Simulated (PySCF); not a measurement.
# C4H5N: electronic structure in real space

For C4H5N, the scripts below localise its valence orbitals and analyse its density (charges, bond critical points, surface potential).

Method: levels as typed in each script, gas phase, geometry from GFN2-xTB; program: PySCF 2.14.0.

1 further run of the same task is left out (it didn't finish).

### 1 The starting structure

SMILES `c1cc[nH]c1`, 10 atoms, charge 0, spin multiplicity 1.

Bond lengths: C1–C2 1.409 Å, C1–C5 1.367 Å, C1–H6 1.072 Å, C2–C3 1.367 Å, C2–H7 1.072 Å, C3–N4 1.359 Å, C3–H8 1.072 Å, N4–C5 1.358 Å, N4–H9 1.006 Å, C5–H10 1.072 Å. Angles: C2–C1–C5 107.2°, C2–C1–H6 126.4°, C5–C1–H6 126.4°, C1–C2–C3 107.2°, C1–C2–H7 126.4°, C3–C2–H7 126.4°, C2–C3–N4 108.1°, C2–C3–H8 130.4°, N4–C3–H8 121.5°, C3–N4–C5 109.4°, C3–N4–H9 125.3°, C5–N4–H9 125.3°, C1–C5–N4 108.2°, C1–C5–H10 130.4°, N4–C5–H10 121.4°.

Geometry (Å):

```mol
C4H5N
  3D, bonds by distance, orders not assigned

 10 10  0  0  0  0  0  0  0  0999 V2000
   -0.9747   -0.7067    0.0000 C   0  0
   -0.9778    0.7025    0.0000 C   0  0
    0.3275    1.1091    0.0000 C   0  0
    1.1154    0.0023    0.0000 N   0  0
    0.3323   -1.1076    0.0000 C   0  0
   -1.8360   -1.3450    0.0000 H   0  0
   -1.8418    1.3371    0.0000 H   0  0
    0.7482    2.0954    0.0000 H   0  0
    2.1214    0.0045    0.0000 H   0  0
    0.7574   -2.0920    0.0000 H   0  0
  1  2  8  0
  2  3  8  0
  3  4  8  0
  4  5  8  0
  1  6  8  0
  2  7  8  0
  3  8  8  0
  4  9  8  0
  5 10  8  0
  1  5  8  0
M  END
```

### 2 Localised orbitals (BP86/cc-pvdz)

Contents of input.py:

```python
import numpy as np
from pyscf import gto, scf, dft, lo
from pyscf.data.elements import chemcore

def solve(mol, dm0=None, hcore=None):
    mf = (dft.UKS if mol.spin else dft.RKS)(mol, xc='bp86')
    mf.grids.level = 3
    mf = mf.density_fit(auxbasis='def2-universal-jkfit')
    mf.conv_tol, mf.max_cycle = 1e-8, 80
    if hcore is not None:
        mf.get_hcore = lambda *args: hcore
    mf.kernel(dm0)
    if not mf.converged:
        mf = mf.newton().run(mf.mo_coeff, mf.mo_occ, max_cycle=30)
    assert mf.converged, 'SCF not converged'
    return mf

mol = gto.M(atom='''
C     -0.97474    -0.70671     0.00000
C     -0.97781     0.70254     0.00000
C      0.32748     1.10913     0.00000
N      1.11535     0.00230     0.00000
C      0.33230    -1.10762     0.00000
H     -1.83601    -1.34498     0.00000
H     -1.84185     1.33705     0.00000
H      0.74825     2.09540     0.00000
H      2.12135     0.00448     0.00000
H      0.75737    -2.09204     0.00000
''', basis='cc-pvdz', charge=0, spin=0, verbose=4)
mf = solve(mol)
occ_all = mf.mo_coeff[:, mf.mo_occ > 0]
occ = occ_all[:, chemcore(mol):]
bo = lo.Boys(mol, occ)
loc = bo.kernel()
for _ in range(5):
    new, stable = bo.stability(return_status=True)
    if stable:
        break
    loc = bo.kernel(new)
fock, s = mf.get_fock(), mf.get_ovlp()
ortho = lo.orth_ao(mol, 'meta_lowdin')
labels = mol.ao_labels(fmt=None)
vir = loc[:, :0]
both = np.hstack([loc, vir])
p = (ortho.T @ s @ both) ** 2
pop = np.array([p[[l[0] == a for l in labels]].sum(0) for a in range(mol.natm)])
spd = np.array([[p[[l[0] == a and l[2][-1] == k for l in labels]].sum(0) for k in 'spd'] for a in range(mol.natm)])
eps = np.einsum('pi,pq,qi->i', both, fock, both)
for i in np.argsort(eps):
    top = np.argsort(-pop[:, i])[:3]
    print('%3d %s %9.4f Eh ' % (i + 1, 'occ' if i < loc.shape[1] else 'vir', eps[i]), '  '.join('%s%d %.3f' % (mol.atom_symbol(a), a + 1, pop[a, i]) for a in top))
np.savez('result.npz', c=both, nocc=loc.shape[1], pop=pop, spd=spd, eps=eps, e=mf.e_tot)
```

Command:

```bash
$ OMP_NUM_THREADS=1 python input.py
```

### 4 Density, bond paths and surface potential (B3LYP/def2-svp)

Contents of input.py:

```python
import numpy as np
from pyscf import gto, scf, dft
from pyscf.scf import atom_ks, atom_hf
from scipy.linalg import block_diag

def solve(mol, dm0=None, hcore=None):
    mf = (dft.UKS if mol.spin else dft.RKS)(mol, xc='b3lyp')
    mf.grids.level = 3
    mf = mf.density_fit(auxbasis='def2-universal-jkfit')
    mf.conv_tol, mf.max_cycle = 1e-8, 80
    if hcore is not None:
        mf.get_hcore = lambda *args: hcore
    mf.kernel(dm0)
    if not mf.converged:
        mf = mf.newton().run(mf.mo_coeff, mf.mo_occ, max_cycle=30)
    assert mf.converged, 'SCF not converged'
    return mf

mol = gto.M(atom='''
C     -0.97474    -0.70671     0.00000
C     -0.97781     0.70254     0.00000
C      0.32748     1.10913     0.00000
N      1.11535     0.00230     0.00000
C      0.33230    -1.10762     0.00000
H     -1.83601    -1.34498     0.00000
H     -1.84185     1.33705     0.00000
H      0.74825     2.09540     0.00000
H      2.12135     0.00448     0.00000
H      0.75737    -2.09204     0.00000
''', basis='def2-svp', charge=0, spin=0, verbose=4)
mf = solve(mol)
mf.analyze()
# spherically averaged free atoms, for the promolecule
atm = atom_ks.get_atm_nrks(mol, xc='b3lyp')
pro = block_diag(*[(atm[a[0]][2] * atm[a[0]][3]) @ atm[a[0]][2].T for a in mol._atom])
np.savez('result.npz', e=mf.e_tot, c=mf.mo_coeff, occ=mf.mo_occ, eps=mf.mo_energy, pro=pro, dip=mf.dip_moment(verbose=0), s2=mf.spin_square()[0])
```

(Steps that only read results are left out.)

Before running it: what results should come out? Wanted: dipole moment; HOMO, LUMO.

**Answer**, as computed:

| quantity | value |
| --- | --- |
| localised occupied orbitals above −45 eV (BP86/cc-pvdz) | 13 |
| dipole moment (B3LYP/def2-svp) | 2.02 D |
| HOMO, LUMO (B3LYP/def2-svp) | -5.75, 1.19 eV |

What this shows: At B3LYP/def2-svp: The highest Hirshfeld charge is on H9 (+0.15 e), the lowest on C1 and C2 (−0.10 e). Against the measured dipole moment of C4H5N, 1.84 D (NIST CCCBDB Release 22 (SRD 101), experimental dipoles), the calculated 2.02 D is off by +0.18 D. The geometry is from GFN2-xTB, and vibration is left out. The geometry was not optimised at these levels.

**Sources of the measured values.**

Electron energy loss spectroscopy of the gas, at a resolution of 18 meV, places the N-H stretch $\nu_1$, the stiffest mode, at 437 meV and the N-H out-of-plane bend $\nu_{16}$, the softest, at 59 meV [2]. The C-H out-of-plane bends $\nu_{11}$, $\nu_{13}$ and $\nu_{14}$ form a group centred near 89 meV [2], a value for the unresolved group and not for a separately resolved mode. The stretch is an anharmonic fundamental, and a harmonic calculation should come out higher by roughly 20 meV.

Excitation curves of the vibrations in the same experiment show temporary anion resonances centred at about 2.45 eV, assigned to $\pi_1^*(b_1)$, and 3.5 eV, assigned to $\pi_2^*(a_2)$ [2]. These are electron attachment energies above the vacuum level; they lie in the continuum and are not to be equated with virtual orbital energies.

The positron binding energy is $165 \pm 10$ meV, from energy-resolved annihilation in the gas, where binding shifts the C-H stretch resonance down to a peak near 0.2 eV [1]. Significant annihilation also occurs over a broad range without fundamental modes, which makes the fit less certain [1].

Sources

[1] "Positron annihilation and binding in aromatic and other ring molecules" (2023, arXiv:2312.02779)
[2] "Coupling of distant parts of pyrrole molecule through virtual and resonant states" (2022, arXiv:2208.13539)

From NIST CCCBDB Release 22 (SRD 101), experimental dipoles, for the gas of C4H5N: dipole moment 1.84 D.

Time and hardware: of two timed runs behind this (inputs of 10 atoms), the shorter took 7.4 s of wall time and the longer 10 s, on one thread of AMD EPYC 7R43 (Zen 3). The hosts were shared, so the times are rough.
